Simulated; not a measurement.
Here is the system:

InSb:
```yaml
crystal:
  lattice:
    - [0.00000, 3.22497, 3.22497]
    - [3.22497, 0.00000, 3.22497]
    - [3.22497, 3.22497, 0.00000]
  atoms:
    - { symbol: In, position: [0.00000, 0.00000, 0.00000] }
    - { symbol: Sb, position: [0.75000, 0.75000, 0.75000] }
```

This is the LDA-relaxed structure.

Task: All from DFT-LDA with PAW potentials, unless another level is named. Estimate the electronic character.

Result: no gap, with almost no states at the Fermi level (zero-gap or semimetallic).

Task: What about the formation energy from the elements (no fitted shifts)?

Result: -0.087 eV/atom.

Space group F-43m (zinc blende). The LDA relaxation kept the symmetry of its start; of distortions, only those at the zone centre were tested. The measured gap is 0.26 eV (E0, Γ; static lattice; as given in arXiv:2302.06325), which this level misses. The references are the lowest solids computed at this level, not always the standard phases. Spin–orbit coupling is left out wherever it is not named.

Potentials: the earlier of the program's two PAW sets. The files were generated under PBE; for other functionals the program regenerates the frozen cores, and for LDA and PBEsol the local potential too.
